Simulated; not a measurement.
# BNH4 (triplet): one geometry, many settings at distance B1–H4 along a hydrogen transfer = 1.366 Å

What do other methods and options give for BNH4 (triplet) at this geometry, and how long do they take?

Computed with an electronic-structure code, Gaussian basis. Level: the settings change from run to run.

7 further runs of the same task are left out: 1 for a mislabelled method, 5 that didn't finish, 1 set aside as unsound or not needed.

### Step 1. The geometry

The geometry derives from fragments relaxed apart (PBE0/def2-TZVP) and kept rigid, so it is no stationary point. A hydrogen atom is moved between rigid fragments.

6 atoms, charge 0, spin multiplicity 3.

Atoms are counted from 1 here; the program's logs count them from 0.

Bond lengths: B1–H2 1.193 Å, B1–H3 1.193 Å, B1–H4 1.366 Å, N5–H6 1.040 Å. Angles: H2–B1–H3 120.0°, H2–B1–H4 120.0°, H3–B1–H4 120.0°.

### Step 2. CCSD on UHF/6-31G

in.yaml reads:

```yaml
crystal:
  periodic: [false, false, false]
  atoms:
    - {symbol: B, position_ang: [-1.492460, 0.035086, 0.000000]}
    - {symbol: H, position_ang: [-2.089193, 1.068657, 0.000000]}
    - {symbol: H, position_ang: [-2.089194, -0.998486, 0.000000]}
    - {symbol: H, position_ang: [-0.126460, 0.035086, 0.000000]}
    - {symbol: N, position_ang: [1.345540, 0.035086, 0.000000]}
    - {symbol: H, position_ang: [1.614622, -0.969141, 0.000000]}
basis:
  gaussian: {orbitals: 6-31G}
magnetization: {spin_polarized: true, initial_magnetization: 2}
correlation: {method: ccsd, electrons: valence}
accuracy: high
scf: {omitted_lower_state_checks: [cluster_reference]}
output: {forces: true}
```

Command:

```sh
> dft run in.yaml --threads 1 --pin off --events-out ev --progress --plain --max-ram 2393MiB
```

Standard output, cut to the lines that bear on the results:

```text
Functional definition: HF
  name "HF"
  cite "Fock, Z. Phys. 61, 126 (1930) doi:10.1007/BF01340294"
  parent pbe
[...]
631 factors; integrals over basis functions are off by at most 3.5e-9 eV
[...]
mean field -2211.56745477 eV, -81.2736049085 hartree, gradient 2.3e-8 eV, S^2 2.029114; 0 other end points of the search recorded, 0 dependent functions left out
2 core orbitals not correlated: weight in the atoms' cores, before any rotation towards them, 1.000 or more for the frozen orbitals, at most 0.000 for the correlated occupied ones
reference -2211.56745477 eV, -81.2736049085 hartree; 7, 5 occupied and 17, 19 virtual orbitals, 631 factors
second order -3.27814898 eV of doubles, -0.00000000 eV of singles
cycle   1  -3.84253869 eV  change   -5.6e-1 eV  update   5.9e-2
[...]
cycle  26  -4.13865600 eV  change   1.1e-10 eV  update  8.5e-10
[...]
Total energy: -2215.70611077 eV, -81.4256977111 hartree
Atom 0 at    -1.492460     0.035086     0.000000 Å, force     1.242573    -0.140710    -0.000000 eV/Å
Atom 1 at    -2.089193     1.068657     0.000000 Å, force    -0.022313     0.272464     0.000000 eV/Å
Atom 2 at    -2.089194    -0.998486     0.000000 Å, force    -0.118431    -0.277413    -0.000000 eV/Å
Atom 3 at    -0.126460     0.035086     0.000000 Å, force    -2.660051     0.065418     0.000000 eV/Å
Atom 4 at     1.345540     0.035086     0.000000 Å, force     1.574336     0.840274    -0.000000 eV/Å
Atom 5 at     1.614622    -0.969141     0.000000 Å, force    -0.016114    -0.760034     0.000000 eV/Å
Dipole moment:    -0.038032    -0.331705     0.000000 e Å
Checks for a lower state left out: cluster_reference
```

Wall time 3.4 s (1 thread of Arm Neoverse N1, shared host).

From the report: ⟨S²⟩ of the determinant 2.029 (pure triplet: 2.00); correlation -4.1387 eV; T1 0.015; largest double amplitude 0.04.

### Step 3. HF/cc-pVDZ

in.yaml: that of step 2 with these lines changed.

```diff
@@ -10,7 +10,5 @@
 basis:
-  gaussian: {orbitals: 6-31G}
+  gaussian: {orbitals: cc-pVDZ}
 magnetization: {spin_polarized: true, initial_magnetization: 2}
-correlation: {method: ccsd, electrons: valence}
-accuracy: high
-scf: {omitted_lower_state_checks: [cluster_reference]}
-output: {forces: true}
+hamiltonian: {xc: hf}
+output: {forces: true, orbitals: {seedname: orbitals}}
```

Launched as before.

Standard output, cut to the lines that bear on the results:

```text
Functional definition: HF
  name "HF"
  cite "Fock, Z. Phys. 61, 126 (1930) doi:10.1007/BF01340294"
  parent pbe
[...]
442 factors; integrals over basis functions are off by at most 1.4e-3 eV
[...]
mean field -2212.61932324 eV, -81.3122603618 hartree, gradient 1.1e-5 eV, S^2 2.030111; 1 other end points of the search recorded, 0 dependent functions left out
[...]
reference -2212.61932324 eV, -81.3122603618 hartree; 9, 7 occupied and 39, 41 virtual orbitals, 442 factors
Total energy: -2212.61932324 eV, -81.3122603618 hartree
Atom 0 at    -1.492460     0.035086     0.000000 Å, force     1.641314    -0.155445    -0.000000 eV/Å
Atom 1 at    -2.089193     1.068657     0.000000 Å, force     0.001952     0.155663    -0.000000 eV/Å
Atom 2 at    -2.089194    -0.998486     0.000000 Å, force    -0.086657    -0.151823     0.000000 eV/Å
Atom 3 at    -0.126460     0.035086     0.000000 Å, force    -3.616225     0.020683    -0.000000 eV/Å
Atom 4 at     1.345540     0.035086     0.000000 Å, force     2.442809    -0.162226     0.000000 eV/Å
Atom 5 at     1.614622    -0.969141     0.000000 Å, force    -0.383193     0.293148    -0.000000 eV/Å
Dipole moment:     0.046719    -0.292102     0.000000 e Å
```

Wall time 1.2 s (1 thread of Arm Neoverse N1, shared host).

From the report: ⟨S²⟩ of the determinant 2.030 (pure triplet: 2.00).

### Step 4. MP2 on UHF/STO-3G

in.yaml: that of step 3 with these lines changed.

```diff
@@ -10,5 +10,5 @@
 basis:
-  gaussian: {orbitals: cc-pVDZ}
+  gaussian: {orbitals: STO-3G}
 magnetization: {spin_polarized: true, initial_magnetization: 2}
-hamiltonian: {xc: hf}
-output: {forces: true, orbitals: {seedname: orbitals}}
+correlation: {method: mp2, electrons: outside_noble_gas}
+scf: {lower_state_search: full}
```

Same command.

Standard output:

```text
Functional definition: HF
  name "HF"
  cite "Fock, Z. Phys. 61, 126 (1930) doi:10.1007/BF01340294"
  parent pbe
  exchange = exact_x
  correlation = 0
177 factors; integrals over basis functions are off by at most 3.6e-5 eV
mean field evaluation 1: about -2182.5484 eV, gradient 1.2e1 eV
mean field evaluation 2: about -2182.5975 eV, gradient 1.2e1 eV
mean field evaluation 4: about -2184.4476 eV, gradient 1.8e0 eV
mean field evaluation 8: about -2184.5135 eV, gradient 2.8e-2 eV
mean field evaluation 16: about -2163.9069 eV, gradient 2.4e1 eV
mean field evaluation 32: about -2174.8818 eV, gradient 6.2e0 eV
mean field -2184.51001614 eV, -80.2792623789 hartree, gradient 2.3e-6 eV, S^2 2.024758; 2 other end points of the search recorded, 0 dependent functions left out
2 core orbitals not correlated: weight in the atoms' cores, before any rotation towards them, 1.000 or more for the frozen orbitals, at most 0.000 for the correlated occupied ones
reference -2184.51001614 eV, -80.2792623789 hartree; 7, 5 occupied and 5, 7 virtual orbitals, 177 factors
second order -1.54743263 eV of doubles, -0.00000000 eV of singles
Total energy: -2186.05744877 eV, -80.3361294792 hartree
```

It took 0.18 s on 1 thread of Arm Neoverse N1, shared host.

From the report: ⟨S²⟩ of the determinant 2.025 (pure triplet: 2.00).

### Step 5. CISD/cc-pVDZ

in.yaml: that of step 4 with these lines changed.

```diff
@@ -10,5 +10,7 @@
 basis:
-  gaussian: {orbitals: STO-3G}
-magnetization: {spin_polarized: true, initial_magnetization: 2}
-correlation: {method: mp2, electrons: outside_noble_gas}
-scf: {lower_state_search: full}
+  gaussian: {orbitals: cc-pVDZ}
+magnetization: {spin_polarized: false, initial_magnetization: 2}
+hamiltonian: {pseudopotentials: {relativity: scalar}}
+correlation: {active_space: {ras: {orbitals: [5, 2, 39], electrons: 12, max_holes: 2, max_particles: 2}, fixed_orbitals: true}}
+accuracy: high
+output: {forces: true}
```

Same command.

Standard output, cut to the lines that bear on the results:

```text
Functional definition: HF
  name "HF"
  cite "Fock, Z. Phys. 61, 126 (1930) doi:10.1007/BF01340294"
  parent pbe
[...]
1042 factors; integrals over basis functions are off by at most 3.2e-9 eV
[...]
mean field -2213.26601603 eV, -81.3360258834 hartree, gradient 1.8e-8 eV, S^2 2.000000; 3 other end points of the search recorded, 0 dependent functions left out
reference -2213.26601603 eV, -81.3360258834 hartree; 9, 7 occupied and 39, 41 virtual orbitals, 1042 factors
state -2219.91092685 eV, -81.5802218521 hartree
[...]
Total energy: -2219.91092685 eV, -81.5802218521 hartree
Relativity: scalar
Atom 0 at    -1.492460     0.035086     0.000000 Å, force     1.630280    -0.159120    -0.000000 eV/Å
Atom 1 at    -2.089193     1.068657     0.000000 Å, force    -0.052951     0.281901    -0.000000 eV/Å
Atom 2 at    -2.089194    -0.998486     0.000000 Å, force    -0.136160    -0.275807     0.000000 eV/Å
Atom 3 at    -0.126460     0.035086     0.000000 Å, force    -2.862188     0.020483    -0.000000 eV/Å
Atom 4 at     1.345540     0.035086     0.000000 Å, force     1.641640     0.477961     0.000000 eV/Å
Atom 5 at     1.614622    -0.969141     0.000000 Å, force    -0.220620    -0.345418    -0.000000 eV/Å
Dipole moment:     0.024583    -0.272264    -0.000000 e Å
```

It took 23 s on 1 thread of Arm Neoverse N1, shared host.

From the report: 172,556 determinants.

### Step 6. The runs in one table

Where basis and cores are those of an earlier UCCSDT(Q)/cc-pVDZ run (-2219.6865 eV), and the state is the same kind, the miss against it is given.

| level | correlated | functions | energy (eV) | from UCCSDT(Q) (meV) | time |
| --- | --- | --- | --- | --- | --- |
| CCSD on UHF/6-31G | valence | 26 | -2215.7061 |  | 3.4 s |
| HF/cc-pVDZ |  | 48 | -2212.6193 | 7067.2 | 1.2 s |
| MP2 on UHF/STO-3G | outside noble gas | 14 | -2186.0574 |  | 0.18 s |
| CISD/cc-pVDZ (relativity set) | outside noble gas | 48 | -2219.9109 |  | 23 s |

### Step 7. What came out

```
quantity                                value
    runs                                    4
quickest            MP2 on UHF/STO-3G, 0.18 s
 slowest  CISD/cc-pVDZ (relativity set), 23 s
```

In words: Total energies in different bases, with other cores or another treatment of relativity can't be set against each other. CISD/cc-pVDZ (relativity set) took 125 times as long as MP2 on UHF/STO-3G; the jobs differ in more than the method. Hartree-Fock, CASSCF and CASCI lack dynamic correlation by design.
